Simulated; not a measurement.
Rock-salt RbI was calculated with r²SCAN (PAW).

Total energies, extrapolated to zero smearing (they compare only within this program, potentials and cutoff):

```json
[
 {"system": "rock-salt RbI, relaxed", "energy (eV/atom)": "-5404.7383"},
 {"system": "bcc Rb", "energy (eV/atom)": "-3277.9980"},
 {"system": "solid iodine", "energy (eV/atom)": "-7528.0239"}
]
```

Work out the enthalpy of formation per atom.

ΔH_f ≈ ΔE = -5404.7383 − [1 × (-3277.9980) + 1 × (-7528.0239)]/2 = -1.727 eV/atom (0 K, no vibrations). The reference value is -1.719 ± 0.03 eV/atom (measured, 298 K, copied from a table, unchecked, not corrected to a static lattice; as tabulated in Wang et al. (2021), doi:10.1038/s41598-021-94550-5), a difference of -0.008 eV/atom.

Spin–orbit coupling is left out; its size isn't shown.

The PAW data were made under PBE.
